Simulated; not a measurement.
# AlH₃ (triplet): from Hartree-Fock to the top rungs at a displaced geometry (v1), cc-pVDZ

Aim: climb from Hartree-Fock through coupled cluster and multireference methods for AlH₃ (triplet) at one geometry and basis, and see what each rung misses.

The runs use an electronic-structure code, Gaussian basis; cc-pVDZ, core rule «outside noble gas», up to 5 orbitals frozen.

To be run: UHF; CCSD(T) on ROHF; CCSD(T) on UHF; BCCD(T) on ROHF; CISD; CCSDT(Q) on ROHF; CCSDT(Q) on UHF; CASSCF and MRCISD+Q, 6 electrons in 7 orbitals; CASSCF and NEVPT2, 6 electrons in 7 orbitals; Full CI.

32 further runs of the same task are left out: 2 for a mislabelled method, 8 for a known fault of the program, 10 that didn't finish, 12 set aside as unsound or not needed.

### 1 What is computed

The geometry is a PBE0/def2-TZVP stationary point (not a proven minimum) with its atoms shifted at random (size 0.040 Å).

4 atoms, charge 0, spin multiplicity 3.

Atoms are counted from 1 here; the program's logs count them from 0.

Bond lengths: Al1–H2 1.609 Å, Al1–H3 1.795 Å, Al1–H4 1.838 Å. Angles: H2–Al1–H3 102.8°, H2–Al1–H4 101.0°, H3–Al1–H4 30.2°.

In the tables R marks a restricted open-shell determinant and U an unrestricted one; 'valence' is the active space of 6 electrons in 7 orbitals; energies count from the table's Hartree-Fock row.

### 2 UHF

in.yaml

```yaml
crystal:
  periodic: [false, false, false]
  atoms:
    - {symbol: Al, position_ang: [0.000314, 0.074165, -0.092647]}
    - {symbol: H, position_ang: [-0.000519, -1.388800, -0.762149]}
    - {symbol: H, position_ang: [0.468095, -0.266854, 1.606210]}
    - {symbol: H, position_ang: [-0.475982, -0.329668, 1.636013]}
basis:
  gaussian: {orbitals: cc-pVDZ}
magnetization: {spin_polarized: true, initial_magnetization: 2}
hamiltonian: {xc: hf}
output: {orbitals: {seedname: orbitals}}
```

Launch:

```console
dft run in.yaml --threads 1 --pin off --events-out ev --progress --plain --max-ram 2393MiB
```

The log of the run:

```text
Functional definition: HF
  name "HF"
  cite "Fock, Z. Phys. 61, 126 (1930) doi:10.1007/BF01340294"
  parent pbe
  exchange = exact_x
  correlation = 0
310 factors; integrals over basis functions are off by at most 1.0e-3 eV
mean field evaluation 1: about -6625.9672 eV, gradient 6.9e0 eV
mean field evaluation 2: about -6625.9703 eV, gradient 6.9e0 eV
mean field evaluation 4: about -6626.8376 eV, gradient 8.5e-1 eV
mean field evaluation 8: about -6626.8702 eV, gradient 4.8e-3 eV
mean field -6626.87017420 eV, -243.5329870479 hartree, gradient 1.2e-5 eV, S^2 2.003998; 0 other end points of the search recorded, 0 dependent functions left out
reference -6626.87017420 eV, -243.5329870479 hartree; 9, 7 occupied and 24, 26 virtual orbitals, 310 factors
Total energy: -6626.87017420 eV, -243.5329870479 hartree
```

Run time: 0.12 s. Hardware: 1 thread of Intel Xeon 6975P-C, shared host.

From the report: ⟨S²⟩ of the determinant 2.004 (pure triplet: 2.00).

### 3 CCSD(T) on ROHF

Edit in.yaml of step 2 so:

```diff
@@ -9,4 +9,3 @@
   gaussian: {orbitals: cc-pVDZ}
-magnetization: {spin_polarized: true, initial_magnetization: 2}
-hamiltonian: {xc: hf}
-output: {orbitals: {seedname: orbitals}}
+magnetization: {spin_polarized: false, initial_magnetization: 2}
+correlation: {method: ccsd_t, electrons: outside_noble_gas}
```

Same command.

The log of the run (excerpt; [...] marks lines left out):

```text
Functional definition: HF
  name "HF"
  cite "Fock, Z. Phys. 61, 126 (1930) doi:10.1007/BF01340294"
  parent pbe
[...]
310 factors; integrals over basis functions are off by at most 1.0e-3 eV
[...]
mean field -6626.83746449 eV, -243.5317849884 hartree, gradient 4.6e-6 eV, S^2 2.000000; 0 other end points of the search recorded, 0 dependent functions left out
[...]
5 core orbitals not correlated: weight in the atoms' cores, before any rotation towards them, 1.000 or more for the frozen orbitals, at most 0.000 for the correlated occupied ones
reference -6626.83746449 eV, -243.5317849884 hartree; 4, 2 occupied and 24, 26 virtual orbitals, 310 factors
second order -1.93876529 eV of doubles, -0.02011467 eV of singles
cycle   1  -2.38854036 eV  change   -4.3e-1 eV  update   5.4e-2
[...]
cycle  11  -2.57552752 eV  change   -1.3e-6 eV  update   1.7e-6
perturbative correction -0.04875437 eV, -0.0017916900 hartree
Total energy: -6629.46174638 eV, -243.6282255691 hartree
```

Run time: 0.24 s. Hardware: 1 thread of Intel Xeon 6975P-C, shared host.

From the report: correlation -2.6243 eV; T1 0.020; largest double amplitude 0.04.

### 4 CCSD(T) on UHF

Edit in.yaml of step 3 so:

```diff
@@ -9,3 +9,3 @@
   gaussian: {orbitals: cc-pVDZ}
-magnetization: {spin_polarized: false, initial_magnetization: 2}
+magnetization: {spin_polarized: true, initial_magnetization: 2}
 correlation: {method: ccsd_t, electrons: outside_noble_gas}
```

The command is unchanged.

The log of the run (excerpt; [...] marks lines left out):

```text
Functional definition: HF
  name "HF"
  cite "Fock, Z. Phys. 61, 126 (1930) doi:10.1007/BF01340294"
  parent pbe
[...]
310 factors; integrals over basis functions are off by at most 1.0e-3 eV
[...]
mean field -6626.87017420 eV, -243.5329870479 hartree, gradient 7.4e-6 eV, S^2 2.003998; 0 other end points of the search recorded, 0 dependent functions left out
5 core orbitals not correlated: weight in the atoms' cores, before any rotation towards them, 1.000 or more for the frozen orbitals, at most 0.000 for the correlated occupied ones
reference -6626.87017420 eV, -243.5329870479 hartree; 4, 2 occupied and 24, 26 virtual orbitals, 310 factors
second order -1.92792362 eV of doubles, -0.00000000 eV of singles
cycle   1  -2.35654004 eV  change   -4.3e-1 eV  update   5.4e-2
[...]
cycle  10  -2.54400044 eV  change   -6.9e-6 eV  update   4.8e-6
perturbative correction -0.04799219 eV, -0.0017636805 hartree
Total energy: -6629.46216683 eV, -243.6282410200 hartree
```

Wall time 0.21 s (1 thread of Intel Xeon 6975P-C, shared host).

From the report: ⟨S²⟩ of the determinant 2.004 (pure triplet: 2.00); correlation -2.5920 eV; T1 0.015; largest double amplitude 0.04.

### 5 BCCD(T) on ROHF

Edit in.yaml of step 4 so:

```diff
@@ -9,3 +9,3 @@
   gaussian: {orbitals: cc-pVDZ}
-magnetization: {spin_polarized: true, initial_magnetization: 2}
-correlation: {method: ccsd_t, electrons: outside_noble_gas}
+magnetization: {spin_polarized: false, initial_magnetization: 2}
+correlation: {method: bccd_t, electrons: outside_noble_gas}
```

The command is unchanged.

The log of the run (excerpt; [...] marks lines left out):

```text
Functional definition: HF
  name "HF"
  cite "Fock, Z. Phys. 61, 126 (1930) doi:10.1007/BF01340294"
  parent pbe
[...]
310 factors; integrals over basis functions are off by at most 1.0e-3 eV
[...]
mean field -6626.83746449 eV, -243.5317849884 hartree, gradient 4.6e-6 eV, S^2 2.000000; 0 other end points of the search recorded, 0 dependent functions left out
[...]
5 core orbitals not correlated: weight in the atoms' cores, before any rotation towards them, 1.000 or more for the frozen orbitals, at most 0.000 for the correlated occupied ones
reference -6626.83746449 eV, -243.5317849884 hartree; 4, 2 occupied and 24, 26 virtual orbitals, 310 factors
second order -1.93876529 eV of doubles, -0.02011467 eV of singles
cycle   1  -2.39560374 eV  change   -4.4e-1 eV  update   5.4e-2
[...]
cycle  11  -2.57466440 eV  change   -1.1e-6 eV  update   2.0e-6
perturbative correction -0.04970065 eV, -0.0018264653 hartree
Total energy: -6629.46182955 eV, -243.6282286253 hartree
```

Wall time 0.3 s (1 thread of Intel Xeon 6975P-C, shared host).

From the report: correlation -2.6244 eV; largest double amplitude 0.04.

### 6 CISD

Edit in.yaml of step 5 so:

```diff
@@ -10,2 +10,2 @@
 magnetization: {spin_polarized: false, initial_magnetization: 2}
-correlation: {method: bccd_t, electrons: outside_noble_gas}
+correlation: {active_space: {ras: {orbitals: [2, 2, 24], electrons: 6, max_holes: 2, max_particles: 2}, fixed_orbitals: true}}
```

Launched as before.

The log of the run:

```text
Functional definition: HF
  name "HF"
  cite "Fock, Z. Phys. 61, 126 (1930) doi:10.1007/BF01340294"
  parent pbe
  exchange = exact_x
  correlation = 0
310 factors; integrals over basis functions are off by at most 1.0e-3 eV
mean field evaluation 1: about -6625.9921 eV, gradient 8.0e0 eV
mean field evaluation 2: about -6625.9947 eV, gradient 8.0e0 eV
mean field evaluation 4: about -6626.8271 eV, gradient 6.5e-1 eV
mean field evaluation 8: about -6626.8375 eV, gradient 2.8e-3 eV
mean field -6626.83746449 eV, -243.5317849884 hartree, gradient 4.6e-6 eV, S^2 2.000000; 0 other end points of the search recorded, 0 dependent functions left out
reference -6626.83746449 eV, -243.5317849884 hartree; 9, 7 occupied and 24, 26 virtual orbitals, 310 factors
state -6629.34605322 eV, -243.6239739235 hartree
Total energy: -6629.34605322 eV, -243.6239739235 hartree
```

It took 0.24 s on 1 thread of Intel Xeon 6975P-C, shared host.

From the report: 23,248 determinants.

### 7 CCSDT(Q) on ROHF

Edit in.yaml of step 6 so:

```diff
@@ -10,2 +10,2 @@
 magnetization: {spin_polarized: false, initial_magnetization: 2}
-correlation: {active_space: {ras: {orbitals: [2, 2, 24], electrons: 6, max_holes: 2, max_particles: 2}, fixed_orbitals: true}}
+correlation: {method: ccsdt_q, electrons: outside_noble_gas}
```

Launched as before.

The log of the run (excerpt; [...] marks lines left out):

```text
Functional definition: HF
  name "HF"
  cite "Fock, Z. Phys. 61, 126 (1930) doi:10.1007/BF01340294"
  parent pbe
[...]
612 factors; integrals over basis functions are off by at most 1.6e-7 eV
[...]
mean field -6626.83751083 eV, -243.5317866913 hartree, gradient 4.7e-6 eV, S^2 2.000000; 0 other end points of the search recorded, 0 dependent functions left out
[...]
5 core orbitals not correlated: weight in the atoms' cores, before any rotation towards them, 1.000 or more for the frozen orbitals, at most 0.000 for the correlated occupied ones
reference -6626.83751083 eV, -243.5317866913 hartree; 4, 2 occupied and 24, 26 virtual orbitals, 612 factors
second order -1.93878473 eV of doubles, -0.02011481 eV of singles
cycle   1  -2.38853285 eV  change   -4.3e-1 eV  update   5.7e-2
[...]
cycle  15  -2.64122122 eV  change    1.4e-8 eV  update   1.6e-7
perturbative correction -0.00089287 eV, -0.0000328122 hartree
Total energy: -6629.47962492 eV, -243.6288825932 hartree
```

It took 1.7 s on 1 thread of Intel Xeon 6975P-C, shared host.

From the report: correlation -2.6421 eV; T1 0.021; largest double amplitude 0.04.

### 8 CCSDT(Q) on UHF

Edit in.yaml of step 7 so:

```diff
@@ -9,3 +9,3 @@
   gaussian: {orbitals: cc-pVDZ}
-magnetization: {spin_polarized: false, initial_magnetization: 2}
+magnetization: {spin_polarized: true, initial_magnetization: 2}
 correlation: {method: ccsdt_q, electrons: outside_noble_gas}
```

The command is unchanged.

The log of the run (excerpt; [...] marks lines left out):

```text
Functional definition: HF
  name "HF"
  cite "Fock, Z. Phys. 61, 126 (1930) doi:10.1007/BF01340294"
  parent pbe
[...]
612 factors; integrals over basis functions are off by at most 1.6e-7 eV
[...]
mean field -6626.87022083 eV, -243.5329887614 hartree, gradient 7.5e-6 eV, S^2 2.003998; 0 other end points of the search recorded, 0 dependent functions left out
5 core orbitals not correlated: weight in the atoms' cores, before any rotation towards them, 1.000 or more for the frozen orbitals, at most 0.000 for the correlated occupied ones
reference -6626.87022083 eV, -243.5329887614 hartree; 4, 2 occupied and 24, 26 virtual orbitals, 612 factors
second order -1.92794256 eV of doubles, -0.00000000 eV of singles
cycle   1  -2.35653222 eV  change   -4.3e-1 eV  update   5.7e-2
[...]
cycle  15  -2.60890705 eV  change   -3.4e-8 eV  update   1.5e-7
perturbative correction -0.00093039 eV, -0.0000341911 hartree
Total energy: -6629.48005827 eV, -243.6288985183 hartree
```

Run time: 1.6 s. Hardware: 1 thread of Intel Xeon 6975P-C, shared host.

From the report: ⟨S²⟩ of the determinant 2.004 (pure triplet: 2.00); correlation -2.6098 eV; T1 0.016; largest double amplitude 0.04.

### 9 CASSCF and MRCISD+Q, 6 electrons in 7 orbitals

Edit in.yaml of step 8 so:

```diff
@@ -9,3 +9,3 @@
   gaussian: {orbitals: cc-pVDZ}
-magnetization: {spin_polarized: true, initial_magnetization: 2}
-correlation: {method: ccsdt_q, electrons: outside_noble_gas}
+magnetization: {spin_polarized: false, initial_magnetization: 2}
+correlation: {method: fic_mrcisd_q, electrons: outside_noble_gas, active_space: {window: {electrons: 6, orbitals: 7}, shells: [{species: Al, l: s, shell: 3}, {species: Al, l: p, shell: 3}, {species: H, l: s, shell: 1}]}}
```

The command is unchanged.

The log of the run (excerpt; [...] marks lines left out):

```text
Functional definition: HF
  name "HF"
  cite "Fock, Z. Phys. 61, 126 (1930) doi:10.1007/BF01340294"
  parent pbe
[...]
612 factors; integrals over basis functions are off by at most 1.6e-7 eV
[...]
mean field -6626.83751083 eV, -243.5317866913 hartree, gradient 4.7e-6 eV, S^2 2.000000; 0 other end points of the search recorded, 0 dependent functions left out
reference -6626.83751083 eV, -243.5317866913 hartree; 9, 7 occupied and 24, 26 virtual orbitals, 612 factors
state -6628.03697501 eV, -243.5758661867 hartree
contracted CI cycle   1: correlation 0.00000000 eV, 0.0000000000 hartree, residual 8.57e0 eV
contracted CI cycle   2: correlation -1.30279331 eV, -0.0478767712 hartree, residual 1.93e0 eV
contracted CI cycle   3: correlation -1.37345431 eV, -0.0504735150 hartree, residual 5.22e-1 eV
contracted CI cycle   4: correlation -1.37820683 eV, -0.0506481669 hartree, residual 1.49e-1 eV
contracted CI cycle   5: correlation -1.37859985 eV, -0.0506626100 hartree, residual 4.45e-2 eV
contracted CI cycle   6: correlation -1.37863756 eV, -0.0506639959 hartree, residual 1.46e-2 eV
contracted CI cycle   7: correlation -1.37864125 eV, -0.0506641315 hartree, residual 4.73e-3 eV
contracted CI cycle   8: correlation -1.37864166 eV, -0.0506641464 hartree, residual 1.50e-3 eV
contracted CI cycle   9: correlation -1.37864169 eV, -0.0506641478 hartree, residual 4.17e-4 eV
state -6628.03697501 eV, -243.5758661867 hartree; corrected -6629.46368126 eV, -243.6282966745 hartree
Total energy: -6629.46368126 eV, -243.6282966745 hartree
Checks for a lower state left out: starts, orbital_swaps
```

Wall time 1.5 s (1 thread of Intel Xeon 6975P-C, shared host).

From the report: 1,225 determinants; active occupations 1.98, 1.96, 1.00, 1.00, 0.03, 0.02, 0.01.

### 10 CASSCF and NEVPT2, 6 electrons in 7 orbitals

in.yaml

```yaml
crystal:
  periodic: [false, false, false]
  atoms:
    - {symbol: Al, position_ang: [0.000314, 0.074165, -0.092647]}
    - {symbol: H, position_ang: [-0.000519, -1.388800, -0.762149]}
    - {symbol: H, position_ang: [0.468095, -0.266854, 1.606210]}
    - {symbol: H, position_ang: [-0.475982, -0.329668, 1.636013]}
basis:
  gaussian: {orbitals: cc-pVDZ}
magnetization: {spin_polarized: false, initial_magnetization: 2}
correlation: {method: sc_nevpt2, electrons: outside_noble_gas, active_space: {window: {electrons: 6, orbitals: 7}, shells: [{species: Al, l: s, shell: 3}, {species: Al, l: p, shell: 3}, {species: H, l: s, shell: 1}]}}
```

Same command.

The log of the run:

```text
Functional definition: HF
  name "HF"
  cite "Fock, Z. Phys. 61, 126 (1930) doi:10.1007/BF01340294"
  parent pbe
  exchange = exact_x
  correlation = 0
612 factors; integrals over basis functions are off by at most 1.6e-7 eV
mean field evaluation 1: about -6625.9919 eV, gradient 8.0e0 eV
mean field evaluation 2: about -6625.9947 eV, gradient 8.0e0 eV
mean field evaluation 4: about -6626.8272 eV, gradient 6.5e-1 eV
mean field evaluation 8: about -6626.8375 eV, gradient 2.8e-3 eV
mean field -6626.83751083 eV, -243.5317866913 hartree, gradient 4.7e-6 eV, S^2 2.000000; 0 other end points of the search recorded, 0 dependent functions left out
reference -6626.83751083 eV, -243.5317866913 hartree; 9, 7 occupied and 24, 26 virtual orbitals, 612 factors
state -6628.03697501 eV, -243.5758661867 hartree
state -6628.03697501 eV, -243.5758661867 hartree; corrected -6628.98179217 eV, -243.6105875772 hartree
Total energy: -6628.98179217 eV, -243.6105875772 hartree
Checks for a lower state left out: starts, orbital_swaps
```

Wall time 1.1 s (1 thread of Intel Xeon 6975P-C, shared host).

From the report: 1,225 determinants; active occupations 1.98, 1.96, 1.00, 1.00, 0.03, 0.02, 0.01.

### 11 Full CI

Edit in.yaml of step 10 so:

```diff
@@ -10,2 +10,2 @@
 magnetization: {spin_polarized: false, initial_magnetization: 2}
-correlation: {method: sc_nevpt2, electrons: outside_noble_gas, active_space: {window: {electrons: 6, orbitals: 7}, shells: [{species: Al, l: s, shell: 3}, {species: Al, l: p, shell: 3}, {species: H, l: s, shell: 1}]}}
+correlation: {method: fci, electrons: outside_noble_gas}
```

Same command.

The log of the run:

```text
Functional definition: HF
  name "HF"
  cite "Fock, Z. Phys. 61, 126 (1930) doi:10.1007/BF01340294"
  parent pbe
  exchange = exact_x
  correlation = 0
612 factors; integrals over basis functions are off by at most 1.6e-7 eV
mean field evaluation 1: about -6625.9919 eV, gradient 8.0e0 eV
mean field evaluation 2: about -6625.9947 eV, gradient 8.0e0 eV
mean field evaluation 4: about -6626.8272 eV, gradient 6.5e-1 eV
mean field evaluation 8: about -6626.8375 eV, gradient 2.8e-3 eV
mean field -6626.83751083 eV, -243.5317866913 hartree, gradient 4.7e-6 eV, S^2 2.000000; 0 other end points of the search recorded, 0 dependent functions left out
mean field evaluation 16: about -6626.8682 eV, gradient 2.2e-1 eV
5 core orbitals not correlated: weight in the atoms' cores, before any rotation towards them, 1.000 or more for the frozen orbitals, at most 0.000 for the correlated occupied ones
reference -6626.83751083 eV, -243.5317866913 hartree; 4, 2 occupied and 24, 26 virtual orbitals, 612 factors
state -6629.47988192 eV, -243.6288920377 hartree
Total energy: -6629.47988192 eV, -243.6288920377 hartree
```

It took 27 s on 1 thread of Intel Xeon 6975P-C, shared host; peak memory 0.85 GiB.

From the report: 10,732,176 determinants, symmetry A.

### 12 Natural occupations

Natural occupations of the FCI state about the gap (report; correlated orbitals 1 to 10): 1.955, 1.942, 0.989, 0.983, 0.031, 0.026, 0.020, 0.008, 0.008, 0.007. The count of effectively unpaired electrons, Σ n²(2 − n)², is 2.03; a single determinant of this spin has 2.

### 13 Misses and costs

The yardstick is full CI for this spin, exact in this basis with these frozen cores. Rows without a time come out of other runs: HF, MP2 and CCSD of CCSD(T), CCSDT of CCSDT(Q), CASSCF and MRCISD of the multireference runs.

Differences are taken before rounding.

| method | energy from the lowest RHF (kcal/mol) | from FCI (kcal/mol) | time |
| --- | --- | --- | --- |
| RHF | 0.00 | +60.94 |  |
| UHF | -0.75 | +60.18 |  |
| RMP2 | -45.17 | +15.76 |  |
| UMP2 | -45.21 | +15.72 |  |
| CISD | -57.85 | +3.09 | 0.24 s |
| RCCSD | -59.39 | +1.54 |  |
| UCCSD | -59.42 | +1.52 |  |
| RCCSD(T) | -60.52 | +0.42 | 0.24 s |
| UCCSD(T) | -60.53 | +0.41 | 0.21 s |
| BCCD(T) | -60.52 | +0.42 | 0.3 s |
| RCCSDT | -60.91 | +0.03 |  |
| UCCSDT | -60.92 | +0.02 |  |
| RCCSDT(Q) | -60.93 | +0.01 | 1.7 s |
| UCCSDT(Q) | -60.94 | 0.00 | 1.6 s |
| CASSCF valence | -27.66 | +33.27 |  |
| NEVPT2 valence | -49.45 | +11.49 | 1.1 s |
| MRCISD valence | -59.45 | +1.48 |  |
| MRCISD+Q valence | -60.56 | +0.37 | 1.5 s |
| FCI | -60.94 | 0 | 27 s |

Among the levels timed on like hardware and quicker than the yardstick, those that no quicker one beats, quickest first: UCCSD(T) (0.21 s, +0.41 kcal/mol); MRCISD+Q valence (1.5 s, +0.37 kcal/mol); UCCSDT(Q) (1.6 s, 0.00 kcal/mol).

### 14 Summary of results

| quantity | value |
| --- | --- |
| FCI below the RHF energy | -2.6424 eV |
| RMP2 from FCI | +15.76 kcal/mol |
| UMP2 from FCI | +15.72 kcal/mol |
| RCCSD from FCI | +1.54 kcal/mol |
| RCCSD(T) from FCI | +0.42 kcal/mol |
| UCCSD(T) from FCI | +0.41 kcal/mol |
| RCCSDT(Q) from FCI | +0.01 kcal/mol |
| UCCSDT(Q) from FCI | 0.00 kcal/mol |
| NEVPT2 valence from FCI | +11.49 kcal/mol |
| MRCISD+Q valence from FCI | +0.37 kcal/mol |
| levels within 1 kcal/mol (43 meV) | RCCSD(T), UCCSD(T), BCCD(T), RCCSDT, UCCSDT, RCCSDT(Q), UCCSDT(Q), MRCISD+Q valence |
| T1 diagnostic | 0.020 |
| effectively unpaired electrons | 2.03 |

In words: RCCSD(T) misses by +0.42 kcal/mol, 0.7 % of the correlation energy. One determinant dominates. Of the multireference levels listed MRCISD+Q valence comes nearest in total energy (+0.37 kcal/mol), which doesn't show that its space is the better one. These misses are within one basis, not against nature; the frozen cores of restricted and unrestricted runs differ, which can shift their rows.

UCCSDT(Q) reaches 0.00 kcal/mol from the reference in 1.6 s, where FCI took 27 s; the quickest level in the cost chart, UCCSD(T), takes 0.21 s and misses by 0.41 kcal/mol.
